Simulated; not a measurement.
According to PBEsol in a plane-wave PAW code, CaSe in the rock salt structure (Fm-3m) relaxes to a = 5.868 Å. Ca has 6 nearest neighbours from 2.93 Å (octahedral); Se has 6 nearest neighbours from 2.93 Å (octahedral). Its formation energy from the elements is -2.05 eV/atom, with no fitted shifts.

The Kohn–Sham gap is 1.88 eV (indirect). The valence maximum lies at Γ and the conduction minimum at X (3 equivalent valleys). The screened hybrid HSE06 puts the gap at 2.91 eV. Gap from PBEsol with spin–orbit coupling: 1.74 eV. The electron mass is 0.27, 0.27, 1.4 mₑ (principal values).

An equation-of-state fit gives a bulk modulus of 52.0 GPa. The relaxed-ion elastic constants in GPa are C11 = 118, C12 = 18.9, C44 = 27.3. The elastic constants imply a Debye temperature near 335 K. Perturbation theory gives ε∞ = 5.84. Born charges are Ca +2.35, Se -2.35 e.

Measured, for comparison: gap (eV) 3.85 [indirect; temperature not stated; as given in arXiv:2211.14644] against 1.88 (1.74 with spin–orbit coupling); HSE06 2.91; a (Å) 5.916 [room temperature; as given in M J Lucero, T M Henderson, G E Scuseria, Journal of Physics Condensed Matter (2012), arXiv:1111.4515] against 5.868; B₀ (GPa) 51.0 [temperature not stated; as given in S. C. Rakesh Roshan, N. Yedukondalu, Rajmohan Muthaiah et al., ACS Applied Energy Materials (2021), arXiv:2110.13857] against 52.0. The calculation is for a static lattice.

Symmetry was held in the PBEsol relaxation. The references are the lowest solids computed at this level, not always the standard phases. Scalar-relativistic: spin–orbit coupling is off unless named, which matters more the heavier the elements.

Potentials: the later of the program's two PAW sets.
